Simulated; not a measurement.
# How the interlayer binding energy of 1T (CdI2-type) ZrS2 moves with the method

Reference value: 17.0 meV/Å² (published RPA@PBE value, bulk, per in-plane cell area per layer; no zero-point energy; arXiv:1612.03524).

Question: What do LDA, PBE, PBEsol, PBE-D3(BJ), PBE-D4, rVV10, r²SCAN, r²SCAN-D4, r²SCAN+rVV10, HSE06-D3(BJ), PBE0-D3(BJ) give, and how far is each from the reference?

Answer: 
```json
[
 {"level (code)": "LDA", "value (meV/Å²)": "13.3", "cell (Å³/atom)": "21.09", "difference (%)": "-22"},
 {"level (code)": "PBE", "value (meV/Å²)": "0.7", "cell (Å³/atom)": "26.53", "difference (%)": "-96"},
 {"level (code)": "PBEsol", "value (meV/Å²)": "3.7", "cell (Å³/atom)": "22.36", "difference (%)": "-78"},
 {"level (code)": "PBE-D3(BJ)", "value (meV/Å²)": "25.7", "cell (Å³/atom)": "21.81", "difference (%)": "+51"},
 {"level (code)": "PBE-D4", "value (meV/Å²)": "17.6", "cell (Å³/atom)": "22.36", "difference (%)": "+3.5"},
 {"level (code)": "rVV10", "value (meV/Å²)": "22.9", "cell (Å³/atom)": "23.08", "difference (%)": "+35"},
 {"level (code)": "r²SCAN", "value (meV/Å²)": "4.5", "cell (Å³/atom)": "23.98", "difference (%)": "-74"},
 {"level (code)": "r²SCAN-D4", "value (meV/Å²)": "13.6", "cell (Å³/atom)": "23.20", "difference (%)": "-20"},
 {"level (code)": "r²SCAN+rVV10", "value (meV/Å²)": "17.9", "cell (Å³/atom)": "22.84", "difference (%)": "+5.3"},
 {"level (code)": "HSE06-D3(BJ)", "value (meV/Å²)": "36.1", "cell (Å³/atom)": "21.81", "difference (%)": "+112"},
 {"level (code)": "PBE0-D3(BJ)", "value (meV/Å²)": "29.4", "cell (Å³/atom)": "21.81", "difference (%)": "+73"}
]
```

Nearest, and too close to rank with a margin of 10.0 % (twice that across the reference) picked here for doubts on the reference and the settings: PBE-D4 (+3.5 %), r²SCAN+rVV10 (+5.3 %), r²SCAN-D4 (-20 %), LDA (-22 %). HSE06-D3(BJ) (+112 %) misses by most. Within 30 %: LDA, PBE-D4, r²SCAN-D4, r²SCAN+rVV10. PBE, PBEsol and r²SCAN lack long-range dispersion and bind the layers far more weakly than the reference; PBE-D3(BJ), HSE06-D3(BJ) and PBE0-D3(BJ) bind them far more strongly.

The reference is itself a calculation, with limits of its own.  LDA, PBE, PBEsol, r²SCAN: the cell comes from a level without a dispersion term, which matters for the spacing of layers, chains or molecules. Values are at the level's own equilibrium cell; HSE06-D3(BJ) at the PBE-D3(BJ) cell; PBE0-D3(BJ) at the PBE-D3(BJ) cell. The program's density-functional and Hartree–Fock values are scalar-relativistic unless marked +SOC, with PAW data made under PBE.

Differences are worked out from the printed values.

The program is a code for electronic structure.
